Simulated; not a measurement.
Rock-salt SrSe, treated with r²SCAN (plane waves, PAW).

Settings: plane-wave cutoff 560 eV, 10×10×10 k mesh, Fermi–Dirac smearing 0.01 eV, scalar-relativistic PAW data made under PBE.

Energies at three volumes about the minimum:

```csv
V (Å³/atom),E − E_lowest (meV/atom)
30.246,1.80
30.863,0.00
31.481,1.66
```

Fit a parabola by hand: where is the minimum, what lattice constant follows, and what is the bulk modulus?

Slopes: (0.00 − 1.80)/(30.863 − 30.246) = -2.917 and (1.66 − 0.00)/(31.481 − 30.863) = 2.686 meV/Å³. Curvature E″ = 2 × (2.686 − (-2.917))/(31.481 − 30.246) = 9.074 meV/Å⁶. From the middle of the first interval, the slope vanishes at V0 = 30.5545 − (-2.917)/9.074 = 30.876 Å³/atom. B = V0 E″ = 30.876 × 9.074 meV/Å³ × 0.1602 GPa per meV/Å³ = 44.9 GPa. With 8 atoms in the cube, a = (8 × 30.876)^(1/3) = 6.274 Å. The full Birch–Murnaghan fit to all volumes gives V0 = 30.865 Å³/atom and B0 = 44.8 GPa.

Measured, for comparison: lattice constant a 6.234 Å (room temperature, not corrected to a static lattice; as tabulated in Lucero et al. (2012), arXiv:1111.4515).
